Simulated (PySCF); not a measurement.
# CH3N (methanimine): BHLYP/cc-pVTZ

What is the energy change on altering one bond length of CH3N (methanimine) at BHLYP/cc-pVTZ? The job is set up through a Python script.

The results are computed with PySCF 2.14.0.

2 further runs of the same task are left out: 2 set aside as unsound or not needed.

**Experimental background.**

From NIST CCCBDB, for the gas: dipole moment 2 D.

The results are compared with them further down.

**1. The structure to begin with**

The species is CH3N (5 atoms), meant as a singlet with charge 0. As SMILES, `C=N`. The shape is that of a PBE0-D4/def2-TZVP optimisation.

Bond lengths: C1–N2 1.261 Å, C1–H3 1.096 Å, C1–H4 1.092 Å, N2–H5 1.021 Å. Angles: C1–N2–H5 111.0°, N2–C1–H3 124.9°, N2–C1–H4 118.8°, H3–C1–H4 116.3°.

**2. The energy at BHLYP/cc-pVTZ**

start.xyz

```xyz
5
CH3N
C     -0.037200    -0.386500     0.038000
N      0.623200     0.654300    -0.225900
H     -1.090200    -0.400600     0.342700
H      0.457500    -1.356900    -0.036200
H      0.046700     1.489800    -0.118600
```

run.py

```python
# C=N
from pyscf import gto, dft

mol = gto.Mole()
mol.atom = 'start.xyz'
mol.verbose = 4
mol.spin = 0
mol.max_memory = 1860
mol.basis = 'cc-pvtz'
mol.build()

mf = dft.RKS(mol)
mf.xc = 'bhandhlyp'
mf.grids.level = 5
mf.conv_tol = 1e-10
mf.kernel()
if not mf.converged:
    mf = mf.newton().run(mf.mo_coeff, mf.mo_occ)

e_tot = mf.e_tot
print('Final energy', e_tot)
```

On the command line:

```console
$ OMP_NUM_THREADS=1 python run.py
```

The program printed:

```text
PySCF version 2.14.0

[INPUT] num. atoms = 5
[INPUT] num. electrons = 16
[INPUT] charge = 0
[INPUT] spin (= nelec alpha-beta = 2S) = 0
[INPUT] symmetry False subgroup None
[INPUT] Mole.unit = angstrom
[INPUT] Symbol           X                Y                Z      unit          X                Y                Z       unit  Magmom
[INPUT]  1 C     -0.037200000000  -0.386500000000   0.038000000000 AA   -0.070297811834  -0.730379147144   0.071809592733 Bohr   0.0
[INPUT]  2 N      0.623200000000   0.654300000000  -0.225900000000 AA    1.177677320829   1.236447803303  -0.426889131539 Bohr   0.0
[INPUT]  3 H     -1.090200000000  -0.400600000000   0.342700000000 AA   -2.060179421001  -0.757024285501   0.647609142888 Bohr   0.0
[INPUT]  4 H      0.457500000000  -1.356900000000  -0.036200000000 AA    0.864549701989  -2.564169378422  -0.068408085709 Bohr   0.0
[INPUT]  5 H      0.046700000000   1.489800000000  -0.118600000000 AA    0.088250210017   2.815313980377  -0.224121518373 Bohr   0.0

nuclear repulsion = 33.0519172009663
number of shells = 36
number of NR pGTOs = 132
number of NR cGTOs = 102
basis = cc-pvtz
ecp = {}

******** <class 'pyscf.dft.rks.RKS'> ********
method = RKS
initial guess = minao
damping factor = 0
level_shift factor = 0
DIIS = <class 'pyscf.scf.diis.CDIIS'>
diis_start_cycle = 1
diis_space = 8
diis_damp = 0
SCF conv_tol = 1e-10
SCF conv_tol_grad = None
SCF max_cycles = 50
direct_scf = True
direct_scf_tol = 1e-13
XC library pyscf.dft.libxc version 7.0.0
    S. Lehtola, C. Steigemann, M. J.T. Oliveira, and M. A.L. Marques.,  SoftwareX 7, 1–5 (2018)
XC functionals = bhandhlyp
    Defined through Gaussian implementation.
radial grids:
    Treutler-Ahlrichs [JCP 102, 346 (1995); DOI:10.1063/1.469408] (M4) radial grids

becke partition: Becke, JCP 88, 2547 (1988); DOI:10.1063/1.454033
pruning grids: <function nwchem_prune>
grids dens level: 5
symmetrized grids: False
atomic radii adjust function: <function treutler_atomic_radii_adjust>
small_rho_cutoff = 0
Set gradient conv threshold to 1e-05
Initial guess from minao.
tot grids = 155712
init E= -94.6763545729823
  HOMO = -0.311320217735881  LUMO = -0.0567956451216318  gap/eV = 6.92597
cycle= 1 E= -94.5797185063733  delta_E= 0.0966  |g|= 0.309  |ddm|= 1.38
  HOMO = -0.27836663190525  LUMO = 0.0492255149394936  gap/eV = 8.91424
cycle= 2 E= -94.5713841219555  delta_E= 0.00833  |g|= 0.397  |ddm|= 0.433
  HOMO = -0.336725404402905  LUMO = 0.0330180809807494  gap/eV = 10.06123
cycle= 3 E= -94.6042780329237  delta_E= -0.0329  |g|= 0.0268  |ddm|= 0.232
  HOMO = -0.339900728752518  LUMO = 0.0325159711943872  gap/eV = 10.13397
cycle= 4 E= -94.6044723237345  delta_E= -0.000194  |g|= 0.0121  |ddm|= 0.0252
  HOMO = -0.339059591708466  LUMO = 0.0347858496445248  gap/eV = 10.17285
cycle= 5 E= -94.6045073078364  delta_E= -3.5e-05  |g|= 0.0029  |ddm|= 0.00865
  HOMO = -0.339691617848528  LUMO = 0.0342178582827177  gap/eV = 10.17460
cycle= 6 E= -94.6045099887713  delta_E= -2.68e-06  |g|= 0.00102  |ddm|= 0.0031
  HOMO = -0.33971019704917  LUMO = 0.0343247818010042  gap/eV = 10.17801
cycle= 7 E= -94.6045103108817  delta_E= -3.22e-07  |g|= 0.000283  |ddm|= 0.00105
  HOMO = -0.339766594567374  LUMO = 0.0343103272052563  gap/eV = 10.17915
cycle= 8 E= -94.6045103324497  delta_E= -2.16e-08  |g|= 2.29e-05  |ddm|= 0.000288
  HOMO = -0.339768593240985  LUMO = 0.0343110069314072  gap/eV = 10.17922
cycle= 9 E= -94.6045103326018  delta_E= -1.52e-10  |g|= 2.01e-06  |ddm|= 2.33e-05
  HOMO = -0.339768611389083  LUMO = 0.0343108936210665  gap/eV = 10.17922
cycle= 10 E= -94.6045103326035  delta_E= -1.66e-12  |g|= 3.67e-07  |ddm|= 4.82e-06
  HOMO = -0.339768638448076  LUMO = 0.0343109123422138  gap/eV = 10.17922
Extra cycle  E= -94.6045103326043  delta_E= -7.67e-13  |g|= 3.02e-07  |ddm|= 6.82e-07
converged SCF energy = -94.6045103326043
Final energy -94.60451033260428
```

It took 8.7 s on 1 thread of Intel Xeon Platinum 8488C (Sapphire Rapids), shared host; peak memory 0.5 GiB.

**3. The distorted shape at the same level**

calc.py

```python
from pyscf import gto, dft

mol = gto.M(
    atom='''
C     -0.444651    -1.320363     0.221402
N      1.177677     1.236448    -0.426889
H     -2.434532    -1.347008     0.797202
H      0.490197    -3.154153     0.081185
H      0.088250     2.815314    -0.224122
''',
    verbose=4,
    unit='bohr',
    spin=0,
    max_memory=1860,
    basis='cc-pvtz',
)

mf = dft.RKS(mol)
mf.xc = 'bhandhlyp'
mf.conv_tol = 1e-10
mf.grids.level = 5
mf.kernel()
if not mf.converged:
    mf = mf.newton().run(mf.mo_coeff, mf.mo_occ)

e_tot = mf.e_tot
print('E(%s) = %.9f' % ('BHLYP', e_tot))
```

On the command line:

```console
$ OMP_NUM_THREADS=1 python calc.py
```

The program printed:

```text
PySCF version 2.14.0

[INPUT] num. atoms = 5
[INPUT] num. electrons = 16
[INPUT] charge = 0
[INPUT] spin (= nelec alpha-beta = 2S) = 0
[INPUT] symmetry False subgroup None
[INPUT] Mole.unit = bohr
[INPUT] Symbol           X                Y                Z      unit          X                Y                Z       unit  Magmom
[INPUT]  1 C     -0.235299176013  -0.698706009742   0.117160892852 AA   -0.444651000000  -1.320363000000   0.221402000000 Bohr   0.0
[INPUT]  2 N      0.623199830225   0.654300104088  -0.225899930392 AA    1.177677000000   1.236448000000  -0.426889000000 Bohr   0.0
[INPUT]  3 H     -1.288298853655  -0.712805936527   0.421861130900 AA   -2.434532000000  -1.347008000000   0.797202000000 Bohr   0.0
[INPUT]  4 H      0.259401081261  -1.669105887355   0.042961251869 AA    0.490197000000  -3.154153000000   0.081185000000 Bohr   0.0
[INPUT]  5 H      0.046699888864   1.489800010384  -0.118600254866 AA    0.088250000000   2.815314000000  -0.224122000000 Bohr   0.0

nuclear repulsion = 28.1642368677263
number of shells = 36
number of NR pGTOs = 132
number of NR cGTOs = 102
basis = cc-pvtz
ecp = {}

******** <class 'pyscf.dft.rks.RKS'> ********
method = RKS
initial guess = minao
damping factor = 0
level_shift factor = 0
DIIS = <class 'pyscf.scf.diis.CDIIS'>
diis_start_cycle = 1
diis_space = 8
diis_damp = 0
SCF conv_tol = 1e-10
SCF conv_tol_grad = None
SCF max_cycles = 50
direct_scf = True
direct_scf_tol = 1e-13
XC library pyscf.dft.libxc version 7.0.0
    S. Lehtola, C. Steigemann, M. J.T. Oliveira, and M. A.L. Marques.,  SoftwareX 7, 1–5 (2018)
XC functionals = bhandhlyp
    Defined through Gaussian implementation.
radial grids:
    Treutler-Ahlrichs [JCP 102, 346 (1995); DOI:10.1063/1.469408] (M4) radial grids

becke partition: Becke, JCP 88, 2547 (1988); DOI:10.1063/1.454033
pruning grids: <function nwchem_prune>
grids dens level: 5
symmetrized grids: False
atomic radii adjust function: <function treutler_atomic_radii_adjust>
small_rho_cutoff = 0
Set gradient conv threshold to 1e-05
[... 1 set-up line as earlier in the session ...]
tot grids = 155712
init E= -94.1684305624811
  HOMO = -0.289371777399623  LUMO = -0.113953643592851  gap/eV = 4.77337
cycle= 1 E= -94.4435748908906  delta_E= -0.275  |g|= 0.413  |ddm|= 1.34
  HOMO = -0.266658962650579  LUMO = -0.0457878094218547  gap/eV = 6.01021
cycle= 2 E= -94.2649088122127  delta_E= 0.179  |g|= 0.957  |ddm|= 0.722
  HOMO = -0.318343673612635  LUMO = -0.0565123911653735  gap/eV = 7.12479
cycle= 3 E= -94.4951306651829  delta_E= -0.23  |g|= 0.035  |ddm|= 0.482
  HOMO = -0.317766681789248  LUMO = -0.0461752462936307  gap/eV = 7.39038
cycle= 4 E= -94.495502213276  delta_E= -0.000372  |g|= 0.0165  |ddm|= 0.0355
  HOMO = -0.319549430928785  LUMO = -0.0465189106639219  gap/eV = 7.42954
cycle= 5 E= -94.4955830133322  delta_E= -8.08e-05  |g|= 0.00508  |ddm|= 0.0133
  HOMO = -0.318642178084694  LUMO = -0.0459558867466416  gap/eV = 7.42017
cycle= 6 E= -94.4955944643765  delta_E= -1.15e-05  |g|= 0.00304  |ddm|= 0.0056
  HOMO = -0.318909785303179  LUMO = -0.0462928958531421  gap/eV = 7.41828
cycle= 7 E= -94.4955982355179  delta_E= -3.77e-06  |g|= 0.00108  |ddm|= 0.00369
  HOMO = -0.3189068068148  LUMO = -0.0462247912818725  gap/eV = 7.42006
cycle= 8 E= -94.4955987717516  delta_E= -5.36e-07  |g|= 0.000114  |ddm|= 0.0015
  HOMO = -0.31892129927744  LUMO = -0.0462191548192337  gap/eV = 7.42060
cycle= 9 E= -94.4955987790555  delta_E= -7.3e-09  |g|= 1.81e-05  |ddm|= 0.000171
  HOMO = -0.318921841308191  LUMO = -0.0462207376716197  gap/eV = 7.42057
cycle= 10 E= -94.4955987792294  delta_E= -1.74e-10  |g|= 4.66e-06  |ddm|= 2.68e-05
  HOMO = -0.31892217635148  LUMO = -0.0462206595646997  gap/eV = 7.42059
cycle= 11 E= -94.4955987792385  delta_E= -9.18e-12  |g|= 7.39e-07  |ddm|= 5.49e-06
  HOMO = -0.318922239147227  LUMO = -0.0462207189863442  gap/eV = 7.42059
Extra cycle  E= -94.4955987792381  delta_E= 4.26e-13  |g|= 9.43e-07  |ddm|= 1.17e-06
converged SCF energy = -94.4955987792381
E(BHLYP) = -94.495598779
```

It took 9.3 s on 1 thread of Intel Xeon Platinum 8488C (Sapphire Rapids), shared host; peak memory 0.5 GiB.

**4. Results**

At BHLYP/cc-pVTZ:

| quantity | value |
| --- | --- |
| first shape: total energy | -94.60451 Eh |
| first shape: dipole moment | 2.04 D |
| first shape: HOMO energy | -9.25 eV |
| first shape: LUMO energy | 0.93 eV |
| first shape: HOMO–LUMO gap | 10.18 eV |
| distorted shape: total energy | -94.49560 Eh |
| distorted shape: dipole moment | 2.45 D |
| distorted shape: HOMO energy | -8.68 eV |
| distorted shape: LUMO energy | -1.26 eV |
| distorted shape: HOMO–LUMO gap | 7.42 eV |
| energy change with the C1–N2 bond stretched from 1.261 to 1.639 Å | 2.964 eV |

**Reading.** With the C1–N2 bond stretched from 1.261 to 1.639 Å the energy rises by 2.96 eV (286 kJ/mol). The first shape isn't relaxed at this level, so the change isn't measured from a minimum. Mulliken charges (first shape) run from -0.26 on N2 to +0.15 on H5; they depend strongly on the basis. The measured dipole moment is 2.00 D (NIST CCCBDB); the computed value is 0.04 D (1.8 %) too high. Mulliken charges (distorted shape) run from -0.33 on N2 to +0.17 on H5.
